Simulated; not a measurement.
# AlH₃O (triplet): correlated methods under varied settings at distance Al1–H4 along a hydrogen transfer = 1.905 Å

What do other methods and options give for AlH₃O (triplet) at this geometry, and how long do they take?

Method: the settings change from run to run; program: unnamed code, Gaussian basis.

13 further runs of the same task are left out: 9 for a known fault of the program, 4 that didn't finish.

## 1. What is computed

The geometry derives from fragments relaxed apart (PBE0/def2-TZVP) and kept rigid, so it is no stationary point. A hydrogen atom is moved between rigid fragments.

5 atoms, charge 0, spin multiplicity 3.

Atoms are counted from 1 here; the program's logs count them from 0.

Bond lengths: Al1–H2 1.586 Å, Al1–H3 1.586 Å, Al1–H4 1.905 Å. Angles: H2–Al1–H3 120.0°, H2–Al1–H4 120.0°, H3–Al1–H4 120.0°.

Geometry (Å):

```xyz
5
charge 0, multiplicity 3
Al   -1.1620    0.0000    0.0000
H    -1.9549    1.3734    0.0000
H    -1.9549   -1.3734    0.0000
H     0.7430    0.0000    0.0000
O     2.1590    0.0000    0.0000
```

## 2. CASSCF(14,8)/6-31G*

Input file in.yaml:

```yaml
crystal:
  periodic: [false, false, false]
  atoms:
    - {symbol: Al, position_ang: [-1.161960, 0.000000, 0.000000]}
    - {symbol: H, position_ang: [-1.954884, 1.373384, 0.000000]}
    - {symbol: H, position_ang: [-1.954884, -1.373384, 0.000000]}
    - {symbol: H, position_ang: [0.743040, 0.000000, 0.000000]}
    - {symbol: O, position_ang: [2.159040, 0.000000, 0.000000]}
basis:
  gaussian: {orbitals: "6-31G*"}
magnetization: {spin_polarized: false, initial_magnetization: 2}
correlation: {active_space: {window: {electrons: 14, orbitals: 8}, states: [{multiplicity: 3, weights: [1, 0.5, 1, 1]}], root: 3}}
scf: {lower_state_search: light}
output: {forces: true}
```

The run is started by

```bash
dft run in.yaml --threads 1 --pin off --events-out ev --progress --plain --max-ram 2393MiB
```

The log of the run:

```text
Functional definition: HF
  name "HF"
  cite "Fock, Z. Phys. 61, 126 (1930) doi:10.1007/BF01340294"
  parent pbe
  exchange = exact_x
  correlation = 0
663 factors; integrals over basis functions are off by at most 1.8e-7 eV
mean field evaluation 1: about -8642.9043 eV, gradient 5.3e1 eV
mean field evaluation 2: about -8642.9206 eV, gradient 5.3e1 eV
mean field evaluation 4: about -8648.5066 eV, gradient 3.7e1 eV
mean field evaluation 8: about -8662.4073 eV, gradient 4.8e0 eV
mean field evaluation 16: about -8662.6077 eV, gradient 8.4e-4 eV
mean field evaluation 32: about -8658.5641 eV, gradient 7.3e-7 eV
mean field evaluation 64: about -8662.6025 eV, gradient 2.8e-1 eV
mean field evaluation 96: about -8662.5900 eV, gradient 3.1e-1 eV
mean field evaluation 128: about -8662.5936 eV, gradient 1.8e0 eV
mean field evaluation 160: about -8662.6023 eV, gradient 1.8e-2 eV
mean field evaluation 192: about -8660.6119 eV, gradient 1.6e1 eV
mean field evaluation 224: about -8660.4526 eV, gradient 9.7e0 eV
mean field evaluation 256: about -8662.6052 eV, gradient 3.2e-1 eV
mean field evaluation 288: about -8662.5951 eV, gradient 1.2e0 eV
mean field -8662.60767336 eV, -318.3449602696 hartree, gradient 4.6e-6 eV, S^2 2.000000; 18 other end points of the search recorded, 0 dependent functions left out
reference -8662.60767336 eV, -318.3449602696 hartree; 13, 11 occupied and 27, 29 virtual orbitals, 663 factors
state -8662.44613317 eV, -318.3390237771 hartree
state -8662.44066647 eV, -318.3388228796 hartree
state -8661.10719552 eV, -318.2898187260 hartree
state -8656.82230793 eV, -318.1323520114 hartree
the calculation of the forces begins
Total energy: -8656.82230793 eV, -318.1323520114 hartree
Atom 0 at    -1.161960     0.000000     0.000000 Å, force    -1.744581    -0.000000    -0.000000 eV/Å
Atom 1 at    -1.954884     1.373384     0.000000 Å, force     0.572307    -0.012907     0.000000 eV/Å
Atom 2 at    -1.954884    -1.373384     0.000000 Å, force     0.572307     0.012907     0.000000 eV/Å
Atom 3 at     0.743040     0.000000     0.000000 Å, force     4.219858     0.000000    -0.000000 eV/Å
Atom 4 at     2.159040     0.000000     0.000000 Å, force    -3.619891    -0.000000     0.000000 eV/Å
Dipole moment:    -1.795458     0.000000    -0.000000 e Å
```

It took 6 s on 1 thread of Arm Neoverse V1, shared host.

From the report: 64 determinants; active occupations (of the averaged states) 2.00, 2.00, 2.00, 2.00, 1.71, 1.57, 1.43, 1.29.

## 3. MP2 on UHF/cc-pVDZ

Input file in.yaml:

```yaml
crystal:
  periodic: [false, false, false]
  atoms:
    - {symbol: Al, position_ang: [-1.161960, 0.000000, 0.000000]}
    - {symbol: H, position_ang: [-1.954884, 1.373384, 0.000000]}
    - {symbol: H, position_ang: [-1.954884, -1.373384, 0.000000]}
    - {symbol: H, position_ang: [0.743040, 0.000000, 0.000000]}
    - {symbol: O, position_ang: [2.159040, 0.000000, 0.000000]}
basis:
  gaussian: {orbitals: cc-pVDZ}
magnetization: {spin_polarized: true, initial_magnetization: 2}
correlation: {method: mp2, electrons: all}
```

The command is unchanged.

The log of the run:

```text
Functional definition: HF
  name "HF"
  cite "Fock, Z. Phys. 61, 126 (1930) doi:10.1007/BF01340294"
  parent pbe
  exchange = exact_x
  correlation = 0
437 factors; integrals over basis functions are off by at most 1.8e-3 eV
mean field evaluation 1: about -8661.3973 eV, gradient 1.4e1 eV
mean field evaluation 2: about -8661.4232 eV, gradient 1.4e1 eV
mean field evaluation 4: about -8663.3631 eV, gradient 3.0e0 eV
mean field evaluation 8: about -8663.6383 eV, gradient 8.1e-1 eV
mean field evaluation 16: about -8663.6583 eV, gradient 4.3e-6 eV
mean field evaluation 32: about -8651.1837 eV, gradient 2.6e1 eV
mean field evaluation 64: about -8658.6678 eV, gradient 2.1e-6 eV
mean field evaluation 96: about -8660.9641 eV, gradient 4.8e0 eV
mean field evaluation 128: about -8663.6577 eV, gradient 2.7e-1 eV
mean field evaluation 160: about -8663.6357 eV, gradient 1.6e0 eV
mean field evaluation 192: about -8662.9665 eV, gradient 2.4e0 eV
mean field evaluation 224: about -8663.6580 eV, gradient 1.0e-1 eV
mean field -8663.65834166 eV, -318.3835716176 hartree, gradient 4.3e-6 eV, S^2 2.068629; 16 other end points of the search recorded, 0 dependent functions left out
reference -8663.65834166 eV, -318.3835716176 hartree; 13, 11 occupied and 34, 36 virtual orbitals, 437 factors
second order -5.53732365 eV of doubles, -0.00000000 eV of singles
Total energy: -8669.19566531 eV, -318.5870645083 hartree
```

Wall time 2.4 s (1 thread of Arm Neoverse V1, shared host).

From the report: ⟨S²⟩ of the determinant 2.069 (pure triplet: 2.00).

## 4. CISD/cc-pVDZ

in.yaml: that of step 3 with these lines changed.

```diff
@@ -10,3 +10,4 @@
   gaussian: {orbitals: cc-pVDZ}
-magnetization: {spin_polarized: true, initial_magnetization: 2}
-correlation: {method: mp2, electrons: all}
+magnetization: {spin_polarized: false, initial_magnetization: 2}
+correlation: {active_space: {ras: {orbitals: [5, 2, 34], electrons: 12, max_holes: 2, max_particles: 2}, fixed_orbitals: true}}
+accuracy: high
```

Same command.

The log of the run:

```text
Functional definition: HF
  name "HF"
  cite "Fock, Z. Phys. 61, 126 (1930) doi:10.1007/BF01340294"
  parent pbe
  exchange = exact_x
  correlation = 0
941 factors; integrals over basis functions are off by at most 3.9e-9 eV
mean field evaluation 1: about -8643.6097 eV, gradient 5.3e1 eV
mean field evaluation 2: about -8643.6279 eV, gradient 5.3e1 eV
mean field evaluation 4: about -8648.9754 eV, gradient 3.8e1 eV
mean field evaluation 8: about -8663.0342 eV, gradient 5.2e0 eV
mean field evaluation 16: about -8663.2597 eV, gradient 4.7e-4 eV
mean field evaluation 32: about -8659.3040 eV, gradient 8.9e-3 eV
mean field evaluation 64: about -8663.2566 eV, gradient 7.6e-2 eV
mean field evaluation 96: about -8663.2595 eV, gradient 1.5e-2 eV
mean field evaluation 128: about -8662.7924 eV, gradient 1.7e0 eV
mean field evaluation 160: about -8663.2593 eV, gradient 1.8e-1 eV
mean field evaluation 192: about -8662.7024 eV, gradient 5.2e0 eV
mean field evaluation 224: about -8662.3735 eV, gradient 3.4e-3 eV
mean field evaluation 256: about -8659.2965 eV, gradient 1.0e0 eV
mean field evaluation 288: about -8663.0227 eV, gradient 8.4e0 eV
mean field evaluation 320: about -8656.6220 eV, gradient 2.2e1 eV
mean field -8663.25973140 eV, -318.3689229605 hartree, gradient 1.4e-8 eV, S^2 2.000000; 18 other end points of the search recorded, 0 dependent functions left out
reference -8663.25973140 eV, -318.3689229605 hartree; 13, 11 occupied and 34, 36 virtual orbitals, 941 factors
state -8669.58795624 eV, -318.6014809342 hartree
Total energy: -8669.58795624 eV, -318.6014809342 hartree
```

It took 9 s on 1 thread of Arm Neoverse V1, shared host.

From the report: 67,480 determinants.

## 5. CCSDT/6-31G*

Input file in.yaml:

```yaml
crystal:
  periodic: [false, false, false]
  atoms:
    - {symbol: Al, position_ang: [-1.161960, 0.000000, 0.000000]}
    - {symbol: H, position_ang: [-1.954884, 1.373384, 0.000000]}
    - {symbol: H, position_ang: [-1.954884, -1.373384, 0.000000]}
    - {symbol: H, position_ang: [0.743040, 0.000000, 0.000000]}
    - {symbol: O, position_ang: [2.159040, 0.000000, 0.000000]}
basis:
  gaussian: {orbitals: "6-31G*"}
magnetization: {spin_polarized: true, initial_magnetization: 2}
hamiltonian: {xc: {name: B3LYP}}
correlation: {method: ccsdt, electrons: valence}
```

Launched as before.

The log of the run:

```text
Functional definition: B3LYP
  name "B3LYP"
  cite "Stephens, Devlin, Chabalowski & Frisch, J. Phys. Chem. 98, 11623 (1994) doi:10.1021/j100096a001"
  cite "Becke, Phys. Rev. A 38, 3098 (1988) doi:10.1103/PhysRevA.38.3098"
  cite "Lee, Yang & Parr, Phys. Rev. B 37, 785 (1988) doi:10.1103/PhysRevB.37.785"
  cite "Vosko, Wilk & Nusair, Can. J. Phys. 58, 1200 (1980) doi:10.1139/p80-159"
  parameter a0 = 0.2
  parameter ax = 0.72
  parameter ac = 0.81
  exchange = (1 - a0 - ax)*slater_x + ax*b88_x + a0*exact_x
  correlation = (1 - ac)*vwn_rpa_c + ac*lyp_c
663 factors; integrals over basis functions are off by at most 1.8e-7 eV
mean field evaluation 1: about -8685.6743 eV, gradient 1.9e1 eV
mean field evaluation 2: about -8685.7300 eV, gradient 1.9e1 eV
mean field evaluation 4: about -8687.4974 eV, gradient 3.3e0 eV
mean field evaluation 8: about -8687.6804 eV, gradient 8.6e-1 eV
mean field evaluation 16: about -8687.6869 eV, gradient 7.9e-5 eV
mean field evaluation 32: about -8687.6853 eV, gradient 3.5e-2 eV
mean field evaluation 64: about -8671.4369 eV, gradient 2.3e1 eV
mean field -8687.68692959 eV, -319.2666059367 hartree, gradient 1.4e-9 eV, S^2 2.013918; 5 other end points of the search recorded, 0 dependent functions left out
6 core orbitals not correlated: weight in the atoms' cores, before any rotation towards them, 1.000 or more for the frozen orbitals, at most 0.000 for the correlated occupied ones
reference -8662.39096023 eV, -318.3369962091 hartree; 7, 5 occupied and 27, 29 virtual orbitals, 663 factors
second order -5.19336385 eV of doubles, -0.29770779 eV of singles
cycle   1  -5.89287760 eV  change   -4.0e-1 eV  update   6.7e-2
cycle   2  -6.12478058 eV  change   -2.3e-1 eV  update   3.4e-2
cycle   3  -6.26911587 eV  change   -1.4e-1 eV  update   1.9e-2
cycle   4  -6.27841560 eV  change   -9.3e-3 eV  update   8.6e-3
cycle   5  -6.28033030 eV  change   -1.9e-3 eV  update   5.5e-3
cycle   6  -6.28236858 eV  change   -2.0e-3 eV  update   3.2e-3
cycle   7  -6.28326560 eV  change   -9.0e-4 eV  update   1.8e-3
cycle   8  -6.28353571 eV  change   -2.7e-4 eV  update   1.0e-3
cycle   9  -6.28367822 eV  change   -1.4e-4 eV  update   5.0e-4
cycle  10  -6.28393072 eV  change   -2.5e-4 eV  update   2.9e-4
cycle  11  -6.28373232 eV  change    2.0e-4 eV  update   1.7e-4
cycle  12  -6.28374051 eV  change   -8.2e-6 eV  update   8.6e-5
cycle  13  -6.28372740 eV  change    1.3e-5 eV  update   5.6e-5
cycle  14  -6.28372799 eV  change   -6.0e-7 eV  update   3.7e-5
cycle  15  -6.28373456 eV  change   -6.6e-6 eV  update   2.5e-5
cycle  16  -6.28373689 eV  change   -2.3e-6 eV  update   1.6e-5
cycle  17  -6.28373720 eV  change   -3.0e-7 eV  update   1.0e-5
cycle  18  -6.28373572 eV  change    1.5e-6 eV  update   5.4e-6
cycle  19  -6.28373394 eV  change    1.8e-6 eV  update   3.2e-6
cycle  20  -6.28373408 eV  change   -1.4e-7 eV  update   1.6e-6
cycle  21  -6.28373409 eV  change   -9.9e-9 eV  update   1.1e-6
Total energy: -8668.67469432 eV, -318.5679191775 hartree
```

Run time: 19 s. Hardware: 1 thread of Arm Neoverse V1, shared host.

From the report: ⟨S²⟩ of the determinant 2.014 (pure triplet: 2.00); correlation -6.2837 eV; T1 0.014; largest double amplitude 0.05. The orbitals are Kohn-Sham ones, so correlation energy and T1 don't compare with those on Hartree-Fock orbitals.

## 6. NEVPT2(8,7)/STO-3G

in.yaml: that of step 5 with these lines changed.

```diff
@@ -9,5 +9,4 @@
 basis:
-  gaussian: {orbitals: "6-31G*"}
-magnetization: {spin_polarized: true, initial_magnetization: 2}
-hamiltonian: {xc: {name: B3LYP}}
-correlation: {method: ccsdt, electrons: valence}
+  gaussian: {orbitals: STO-3G}
+magnetization: {spin_polarized: false, initial_magnetization: 2}
+correlation: {method: sc_nevpt2, electrons: valence, active_space: {window: {electrons: 8, orbitals: 7}}}
```

The command is unchanged.

The log of the run:

```text
Functional definition: HF
  name "HF"
  cite "Fock, Z. Phys. 61, 126 (1930) doi:10.1007/BF01340294"
  parent pbe
  exchange = exact_x
  correlation = 0
195 factors; integrals over basis functions are off by at most 3.2e-5 eV
mean field evaluation 1: about -8529.7761 eV, gradient 3.4e1 eV
mean field evaluation 2: about -8529.8198 eV, gradient 3.3e1 eV
mean field evaluation 4: about -8554.6639 eV, gradient 1.1e1 eV
mean field evaluation 8: about -8556.2677 eV, gradient 7.2e-1 eV
mean field evaluation 16: about -8542.7912 eV, gradient 2.8e1 eV
mean field evaluation 32: about -8555.4086 eV, gradient 7.0e-6 eV
mean field evaluation 64: about -8556.2651 eV, gradient 4.7e-3 eV
mean field evaluation 96: about -8555.8066 eV, gradient 2.3e0 eV
mean field evaluation 128: about -8545.1749 eV, gradient 3.7e0 eV
mean field evaluation 160: about -8556.2606 eV, gradient 4.7e-6 eV
mean field -8556.26626677 eV, -314.4369856581 hartree, gradient 2.1e-6 eV, S^2 2.000000; 17 other end points of the search recorded, 0 dependent functions left out
reference -8556.26626677 eV, -314.4369856581 hartree; 13, 11 occupied and 4, 6 virtual orbitals, 195 factors
state -8557.79543823 eV, -314.4931816729 hartree
state -8557.79543823 eV, -314.4931816729 hartree; corrected -8558.15158157 eV, -314.5062696991 hartree
state -8557.40753644 eV, -314.4789265449 hartree
state -8557.40753644 eV, -314.4789265449 hartree; corrected -8558.01717682 eV, -314.5013304159 hartree
state -8557.79543823 eV, -314.4931816729 hartree; corrected -8558.15158157 eV, -314.5062696991 hartree
Total energy: -8558.15158157 eV, -314.5062696991 hartree
```

Run time: 12 s. Hardware: 1 thread of Arm Neoverse V1, shared host.

From the report: 1,225 determinants; active occupations 2.00, 1.97, 1.93, 1.00, 1.00, 0.07, 0.02.

## 7. CCSDT on ROHF/STO-3G

in.yaml: that of step 6 with these lines changed.

```diff
@@ -11,2 +11,5 @@
 magnetization: {spin_polarized: false, initial_magnetization: 2}
-correlation: {method: sc_nevpt2, electrons: valence, active_space: {window: {electrons: 8, orbitals: 7}}}
+correlation: {method: ccsdt, electrons: outside_noble_gas}
+accuracy: high
+scf: {lower_state_search: off}
+output: {forces: true}
```

Launched as before.

The log of the run:

```text
Functional definition: HF
  name "HF"
  cite "Fock, Z. Phys. 61, 126 (1930) doi:10.1007/BF01340294"
  parent pbe
  exchange = exact_x
  correlation = 0
these checks for a lower state are left out or cut short: starts, cluster_reference, orbital_swaps, neighbouring_geometries, increment
269 factors; integrals over basis functions are off by at most 8.9e-9 eV
mean field evaluation 1: about -8529.7631 eV, gradient 3.4e1 eV
mean field evaluation 2: about -8529.8052 eV, gradient 3.3e1 eV
mean field evaluation 4: about -8554.6666 eV, gradient 1.1e1 eV
mean field evaluation 8: about -8556.2699 eV, gradient 7.2e-1 eV
mean field evaluation 16: about -8556.2663 eV, gradient 1.2e-8 eV
mean field -8556.26631176 eV, -314.4369873115 hartree, gradient 1.8e-8 eV, S^2 2.000000; 0 other end points of the search recorded, 0 dependent functions left out
6 core orbitals not correlated: weight in the atoms' cores, before any rotation towards them, 0.999 or more for the frozen orbitals, at most 0.000 for the correlated occupied ones
reference -8556.26631176 eV, -314.4369873115 hartree; 7, 5 occupied and 4, 6 virtual orbitals, 269 factors
second order -1.19876773 eV of doubles, -0.07988634 eV of singles
cycle   1  -1.73072845 eV  change   -4.5e-1 eV  update   7.1e-2
cycle   2  -2.06371205 eV  change   -3.3e-1 eV  update   3.7e-2
cycle   3  -2.09578361 eV  change   -3.2e-2 eV  update   1.6e-2
cycle   4  -2.12336974 eV  change   -2.8e-2 eV  update   7.7e-3
cycle   5  -2.13004539 eV  change   -6.7e-3 eV  update   3.4e-3
cycle   6  -2.12941248 eV  change    6.3e-4 eV  update   1.7e-3
cycle   7  -2.12977851 eV  change   -3.7e-4 eV  update   9.9e-4
cycle   8  -2.13104575 eV  change   -1.3e-3 eV  update   5.5e-4
cycle   9  -2.13145724 eV  change   -4.1e-4 eV  update   2.8e-4
cycle  10  -2.13120702 eV  change    2.5e-4 eV  update   1.4e-4
cycle  11  -2.13125817 eV  change   -5.1e-5 eV  update   6.8e-5
cycle  12  -2.13123731 eV  change    2.1e-5 eV  update   4.1e-5
cycle  13  -2.13125403 eV  change   -1.7e-5 eV  update   3.7e-5
cycle  14  -2.13125687 eV  change   -2.8e-6 eV  update   2.7e-5
cycle  15  -2.13125401 eV  change    2.9e-6 eV  update   2.2e-5
cycle  16  -2.13125246 eV  change    1.6e-6 eV  update   2.0e-5
cycle  17  -2.13125163 eV  change    8.3e-7 eV  update   1.1e-5
cycle  18  -2.13125109 eV  change    5.4e-7 eV  update   2.1e-6
cycle  19  -2.13125116 eV  change   -6.9e-8 eV  update   3.1e-6
cycle  20  -2.13125137 eV  change   -2.1e-7 eV  update   1.6e-6
cycle  21  -2.13125158 eV  change   -2.1e-7 eV  update   4.1e-7
cycle  22  -2.13125159 eV  change   -1.8e-8 eV  update   9.4e-8
cycle  23  -2.13125160 eV  change  -7.9e-10 eV  update   1.0e-7
cycle  24  -2.13125152 eV  change    7.1e-8 eV  update   6.0e-8
cycle  25  -2.13125147 eV  change    5.2e-8 eV  update   2.9e-8
cycle  26  -2.13125146 eV  change    1.3e-8 eV  update   2.3e-8
cycle  27  -2.13125145 eV  change    5.7e-9 eV  update   1.2e-8
cycle  28  -2.13125145 eV  change    2.1e-9 eV  update   1.5e-8
cycle  29  -2.13125145 eV  change    1.5e-9 eV  update   1.1e-8
cycle  30  -2.13125145 eV  change    1.0e-9 eV  update   6.6e-9
cycle  31  -2.13125145 eV  change    1.0e-9 eV  update   2.9e-9
cycle  32  -2.13125145 eV  change   4.7e-10 eV  update   1.5e-9
the calculation of the forces begins
Total energy: -8558.39756320 eV, -314.5153093575 hartree
Atom 0 at    -1.161960     0.000000     0.000000 Å, force     1.669759     0.000000     0.000000 eV/Å
Atom 1 at    -1.954884     1.373384     0.000000 Å, force     0.696784    -1.321468     0.000000 eV/Å
Atom 2 at    -1.954884    -1.373384     0.000000 Å, force     0.696784     1.321468    -0.000000 eV/Å
Atom 3 at     0.743040     0.000000     0.000000 Å, force    -3.376735     0.000000     0.000000 eV/Å
Atom 4 at     2.159040     0.000000     0.000000 Å, force     0.313409     0.000000    -0.000000 eV/Å
Dipole moment:    -0.092042     0.000000     0.000000 e Å
Checks for a lower state left out: starts, cluster_reference, orbital_swaps, neighbouring_geometries, increment
```

It took 1.8 s on 1 thread of Arm Neoverse V1, shared host.

From the report: correlation -2.1313 eV; T1 0.035; largest double amplitude 0.13.

(Continued in part 2 of 2.)
